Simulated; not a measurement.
Rock-salt SrO, relaxed (plane waves) with several semilocal functionals. Each gives its own volume and its own bulk modulus:

| level | V0 (Å³/atom) | bulk modulus B0 (GPa) | ln V0 | ln B0 |
|---|---|---|---|---|
| PBEsol-D3(BJ) | 16.345 | 100.8 | 2.7939 | 4.6131 |
| PBE-D3(BJ) | 17.066 | 90.01 | 2.8371 | 4.4999 |
| r²SCAN | 17.171 | 93.59 | 2.8432 | 4.5389 |
| rVV10 | 17.492 | 89.88 | 2.8617 | 4.4985 |
| PBE | 17.525 | 84.58 | 2.8636 | 4.4377 |
| revPBE | 17.990 | 77.76 | 2.8898 | 4.3536 |

Task: Fit a straight line to ln B0 against ln V0. What does it predict for PBEsol, whose volume is 16.800 Å³/atom?

Result: With x = ln V0 and y = ln B0: means 2.84822 and 4.49028; Σ(Δx Δy) = -0.01340, Σ(Δx²) = 0.005247, so the slope is -2.55. At x = 2.8214 the line gives y = 4.49028 + (-2.55) × (2.8214 − 2.84822) = 4.5587, or 95.46 GPa. The run with PBEsol gives 93.88 GPa, -1.7 % from the line. The rows used scatter about it by up to 4.4 %, while the largest value lies 30 % above the smallest. For comparison, PBE's own equation of state has B′ = 4.5, the slope −d ln B/d ln V at a fixed functional; the two needn't agree, since functionals also differ at one volume.

Measured: 91 GPa (measured, 300 K, no zero-point or thermal correction; as tabulated in Santana et al. (2016), arXiv:1608.06321).

The program's density-functional and Hartree–Fock values are scalar-relativistic unless marked +SOC, with PAW data made under PBE.

The program is a code for electronic structure.
